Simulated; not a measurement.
With DFT-LDA with PAW potentials, BaTe in the rock salt structure (Fm-3m) relaxes to a = 6.866 Å. Ba has 6 nearest neighbours from 3.43 Å (octahedral); Te has 6 nearest neighbours from 3.43 Å (octahedral). Against the elements it lies at -1.81 eV/atom, with no fitted shifts.

The Kohn–Sham gap is 1.36 eV (indirect). The valence maximum lies at Γ and the conduction minimum at X (3 equivalent valleys). The electron mass is 0.25, 0.25, 1.3 mₑ (principal values).

The bulk modulus is 353 kbar. The relaxed-ion elastic constants in GPa are C11 = 87.6, C12 = 9.2, C44 = 11.3. The elastic constants imply a Debye temperature near 181 K. Without the LO–TO term the highest mode at Γ lies at 100 cm⁻¹.

Measured, for comparison: gap (eV) 3.08 [optical gap; below room temperature; 113 K; as given in M J Lucero, T M Henderson, G E Scuseria, Journal of Physics Condensed Matter (2012), arXiv:1111.4515] against 1.36 (no spin–orbit coupling); a (Å) 7.007 [room temperature; as given in M J Lucero, T M Henderson, G E Scuseria, Journal of Physics Condensed Matter (2012), arXiv:1111.4515] against 6.866. The calculation is for a static lattice.

The cell was relaxed with LDA under the symmetry of its start; of distortions, only those at the zone centre were tested. The references are the lowest solids computed at this level, not always the standard phases. Scalar-relativistic: spin–orbit coupling is off unless named, which matters more the heavier the elements.

Potentials: the later of the program's two PAW sets.
